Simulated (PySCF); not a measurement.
PySCF input (TPSSh/def2-TZVPD):

```python
from pyscf import gto, scf, dft

mol = gto.M(
    atom='''
    C     0.78795820    1.54784882    0.21221775
    C     0.28902993    0.60427555   -0.58651723
    C    -0.62032961   -0.41667002   -0.24222137
    C    -0.41497079   -1.63558151    0.34267517
    H     1.51309580    2.29090719   -0.13309180
    H     0.52049195    1.65172282    1.27959290
    H    -1.64428815   -0.23030318   -0.58744657
    H     0.57097782   -1.94120393    0.67658602
    H    -1.21040375   -2.37036004    0.40743355
    ''',
    basis='def2-tzvpd',
    charge=-1,
    spin=0,
    verbose=4,
)

mf = dft.RKS(mol, xc='tpssh').density_fit(auxbasis='def2-universal-jkfit')
mf.grids.level = 3
mf.conv_tol = 1e-9
mf.max_cycle = 100
mf.max_memory = 1500
mf.kernel()
if not mf.converged:
    mf = mf.newton()
    mf.kernel(mf.make_rdm1())
mf.analyze()
```

Output:

```
PySCF version 2.14.0

[INPUT] verbose = 4
[INPUT] num. atoms = 9
[INPUT] num. electrons = 30
[INPUT] charge = -1
[INPUT] spin (= nelec alpha-beta = 2S) = 0
[INPUT] symmetry False subgroup None
[INPUT] Mole.unit = angstrom
[INPUT] Symbol           X                Y                Z      unit          X                Y                Z       unit  Magmom
[INPUT]  1 C      0.787958200000   1.547848820000   0.212217750000 AA    1.489025195605   2.925010352031   0.401033426271 Bohr   0.0
[INPUT]  2 C      0.289029930000   0.604275550000  -0.586517230000 AA    0.546187409502   1.141915293271  -1.108356932039 Bohr   0.0
[INPUT]  3 C     -0.620329610000  -0.416670020000  -0.242221370000 AA   -1.172253069858  -0.787392222117  -0.457732050817 Bohr   0.0
[INPUT]  4 C     -0.414970790000  -1.635581510000   0.342675170000 AA   -0.784181142794  -3.090801108303   0.647562220989 Bohr   0.0
[INPUT]  5 H      1.513095800000   2.290907190000  -0.133091800000 AA    2.859336662230   4.329187165897  -0.251507051425 Bohr   0.0
[INPUT]  6 H      0.520491950000   1.651722820000   1.279592900000 AA    0.983587235541   3.121303763494   2.418080131938 Bohr   0.0
[INPUT]  7 H     -1.644288150000  -0.230303180000  -0.587446570000 AA   -3.107254273368  -0.435209935816  -1.110113130115 Bohr   0.0
[INPUT]  8 H      0.570977820000  -1.941203930000   0.676586020000 AA    1.078991703001  -3.668343779629   1.278562277509 Bohr   0.0
[INPUT]  9 H     -1.210403750000  -2.370360040000   0.407433550000 AA   -2.287331587647  -4.479331292213   0.769937823459 Bohr   0.0

nuclear repulsion = 96.1641296160215
number of shells = 77
number of NR pGTOs = 263
number of NR cGTOs = 193
basis = def2-tzvpd
ecp = {}

******** <class 'pyscf.df.df_jk.DFRKS'> ********
method = DFRKS
initial guess = minao
damping factor = 0
level_shift factor = 0
DIIS = <class 'pyscf.scf.diis.CDIIS'>
diis_start_cycle = 1
diis_space = 8
diis_damp = 0
SCF conv_tol = 1e-09
SCF conv_tol_grad = None
SCF max_cycles = 100
direct_scf = False
XC library pyscf.dft.libxc version 7.1.2
    S. Lehtola, C. Steigemann, M. J. T. Oliveira, and M. A. L. Marques,  SoftwareX 7, 1–5 (2018)
XC functionals = tpssh
    V. N. Staroverov, G. E. Scuseria, J. Tao, and J. P. Perdew,  J. Chem. Phys. 119, 12129 (2003)
radial grids:
    Treutler-Ahlrichs [JCP 102, 346 (1995); DOI:10.1063/1.469408] (M4) radial grids

becke partition: Becke, JCP 88, 2547 (1988); DOI:10.1063/1.454033
pruning grids: <function nwchem_prune>
grids dens level: 3
symmetrized grids: False
atomic radii adjust function: <function treutler_atomic_radii_adjust>
small_rho_cutoff = 0
Set gradient conv threshold to 3.16228e-05
Initial guess from minao.
tot grids = 105512
******** <class 'pyscf.df.df.DF'> ********
auxbasis = def2-universal-jkfit
init E= -155.594469952485
  HOMO = -0.224809359045139  LUMO = -0.0813471955536261  gap/eV = 3.90380
[...]
cycle= 12 E= -155.41454653237  delta_E= -3.19e-11  |g|= 1.97e-06  |ddm|= 9.76e-05
  HOMO = 0.0430540926002472  LUMO = 0.151911392443233  gap/eV = 2.96216
Extra cycle  E= -155.41454653237  delta_E= -1.14e-13  |g|= 2.09e-06  |ddm|= 3.86e-05
converged SCF energy = -155.41454653237
**** SCF Summaries ****
Total Energy =                        -155.414546532370395
Nuclear Repulsion Energy =              96.164129616021540
One-electron Energy =                 -404.074182650330442
Two-electron Energy =                  152.495506501938507
Two-electron Coulomb Energy =          176.215889053748128
DFT Exchange-Correlation Energy =      -23.720382551809617
HOMO-LUMO gap [eV] =                     2.962158007122365
**** MO energy ****
MO #1   energy= -9.91906455768546  occ= 2
MO #2   energy= -9.89965862179073  occ= 2
MO #3   energy= -9.89638282315682  occ= 2
MO #4   energy= -9.87472901188168  occ= 2
MO #5   energy= -0.563470364297789 occ= 2
MO #6   energy= -0.491420731224352 occ= 2
MO #7   energy= -0.388561943280333 occ= 2
MO #8   energy= -0.294155267390906 occ= 2
MO #9   energy= -0.23625566417876  occ= 2
MO #10  energy= -0.208131947209077 occ= 2
MO #11  energy= -0.192872524858711 occ= 2
MO #12  energy= -0.149414645680356 occ= 2
MO #13  energy= -0.0703536266061917 occ= 2
MO #14  energy= -0.0345774311024343 occ= 2
MO #15  energy= 0.0430540926002472 occ= 2
MO #16  energy= 0.151911392443233  occ= 0
MO #17  energy= 0.16194474968586   occ= 0
MO #18  energy= 0.172901868777614  occ= 0
MO #19  energy= 0.186628438928785  occ= 0
MO #20  energy= 0.203953618152052  occ= 0
MO #21  energy= 0.209606319978072  occ= 0
MO #22  energy= 0.223482243830832  occ= 0
MO #23  energy= 0.246942812669804  occ= 0
MO #24  energy= 0.262603238177364  occ= 0
MO #25  energy= 0.276285143502196  occ= 0
MO #26  energy= 0.280823841508571  occ= 0
MO #27  energy= 0.291078522072749  occ= 0
MO #28  energy= 0.307741730015175  occ= 0
MO #29  energy= 0.312461941616578  occ= 0
MO #30  energy= 0.320858185217067  occ= 0
MO #31  energy= 0.340583908063296  occ= 0
MO #32  energy= 0.346039421505935  occ= 0
MO #33  energy= 0.363926304030515  occ= 0
MO #34  energy= 0.379596284815301  occ= 0
MO #35  energy= 0.384822309193793  occ= 0
MO #36  energy= 0.389638543059295  occ= 0
MO #37  energy= 0.394331319083204  occ= 0
MO #38  energy= 0.397339583388049  occ= 0
MO #39  energy= 0.418490430588953  occ= 0
MO #40  energy= 0.421426725985942  occ= 0
MO #41  energy= 0.431694662485535  occ= 0
MO #42  energy= 0.440945324674319  occ= 0
MO #43  energy= 0.452007740570335  occ= 0
MO #44  energy= 0.45755133436278   occ= 0
MO #45  energy= 0.462565205556611  occ= 0
MO #46  energy= 0.472181110011678  occ= 0
MO #47  energy= 0.477003683956882  occ= 0
MO #48  energy= 0.492023589779532  occ= 0
MO #49  energy= 0.501956120000408  occ= 0
MO #50  energy= 0.507504338864934  occ= 0
MO #51  energy= 0.511349480911374  occ= 0
MO #52  energy= 0.526555284046103  occ= 0
MO #53  energy= 0.534171715044678  occ= 0
MO #54  energy= 0.545839046199944  occ= 0
MO #55  energy= 0.567726758989333  occ= 0
MO #56  energy= 0.569458273349578  occ= 0
MO #57  energy= 0.583653846603474  occ= 0
MO #58  energy= 0.587976865230777  occ= 0
MO #59  energy= 0.603734601816067  occ= 0
MO #60  energy= 0.616991985587582  occ= 0
MO #61  energy= 0.634236067587122  occ= 0
MO #62  energy= 0.647841331888359  occ= 0
MO #63  energy= 0.655326911374022  occ= 0
MO #64  energy= 0.65711713132411   occ= 0
MO #65  energy= 0.678211836675616  occ= 0
MO #66  energy= 0.699909730722972  occ= 0
MO #67  energy= 0.733069562506451  occ= 0
MO #68  energy= 0.741498617378032  occ= 0
MO #69  energy= 0.759705378067754  occ= 0
MO #70  energy= 0.765486684919298  occ= 0
MO #71  energy= 0.78141639627052   occ= 0
MO #72  energy= 0.79073072395279   occ= 0
MO #73  energy= 0.808366492335826  occ= 0
MO #74  energy= 0.825679164872812  occ= 0
MO #75  energy= 0.837595756195231  occ= 0
MO #76  energy= 0.856874695560403  occ= 0
MO #77  energy= 0.879059174934328  occ= 0
MO #78  energy= 0.884061723553316  occ= 0
MO #79  energy= 0.886623745094129  occ= 0
MO #80  energy= 0.893909263875617  occ= 0
MO #81  energy= 0.913989315183432  occ= 0
MO #82  energy= 0.93056715753395   occ= 0
MO #83  energy= 0.942453958917584  occ= 0
MO #84  energy= 0.984977500778005  occ= 0
MO #85  energy= 0.993520842714575  occ= 0
MO #86  energy= 1.01463960704452   occ= 0
MO #87  energy= 1.0639469138986    occ= 0
MO #88  energy= 1.09807898430358   occ= 0
MO #89  energy= 1.15177668809412   occ= 0
MO #90  energy= 1.16012575455184   occ= 0
MO #91  energy= 1.19917097916229   occ= 0
MO #92  energy= 1.23498089755215   occ= 0
MO #93  energy= 1.24314837455573   occ= 0
MO #94  energy= 1.31667128378314   occ= 0
MO #95  energy= 1.33318278618332   occ= 0
MO #96  energy= 1.35172897914281   occ= 0
MO #97  energy= 1.40458468958054   occ= 0
MO #98  energy= 1.41283886776923   occ= 0
MO #99  energy= 1.49439064343594   occ= 0
MO #100 energy= 1.54582182243432   occ= 0
MO #101 energy= 1.5650215109899    occ= 0
MO #102 energy= 1.58925056380234   occ= 0
MO #103 energy= 1.64582062227662   occ= 0
MO #104 energy= 1.72212141043614   occ= 0
MO #105 energy= 1.76499137470764   occ= 0
MO #106 energy= 1.83566291706067   occ= 0
MO #107 energy= 1.87783915433855   occ= 0
[...]
```
